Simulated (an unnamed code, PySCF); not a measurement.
Cohesive energy of rock-salt NaCl: levels of theory against measurement

Reference value: 3.34 eV/atom (measured, static lattice: zero-point vibration energy added; as tabulated in Mejia-Rodriguez and Trickey (2018), arXiv:1807.09216).

**Question.** Which of these levels comes closest to the reference?
A) PBE (PySCF)
B) HSE06 (unnamed code)
C) LDA (unnamed code)
D) r²SCAN (unnamed code)

**Answer.** D, r²SCAN (unnamed code)

```tsv
level (code)	value (eV/atom)	cell (Å³/atom)	error (eV/atom)
LDA (unnamed code)	3.49	20.39	+0.15
PBE (PySCF)	3.08 ± 0.04	23.29	-0.26
r²SCAN (unnamed code)	3.28	22.04	-0.06
HSE06 (unnamed code)	3.12	22.58	-0.22
```

The best agreement in this table is that of r²SCAN (-0.06 eV/atom). PBE (-0.26 eV/atom) and HSE06 (-0.22 eV/atom) lie farthest from the measured value; PBE's bar of 0.04 eV/atom leaves the order of these two open. Within 0.3 eV/atom: LDA, PBE, r²SCAN, HSE06. Of the first-principles levels, DFT without exact exchange (LDA, PBE, r²SCAN) would do here.

A ± on a computed value is a rough bar: the spread of its extrapolation, a floor set from checks against published values, or a statistical error. Each level is taken at its own relaxed cell. Cutoffs and k meshes differ between the levels. The unnamed code's density-functional and Hartree–Fock values are scalar-relativistic unless marked +SOC, with PAW data made under PBE.

Differences are worked out from the printed values.
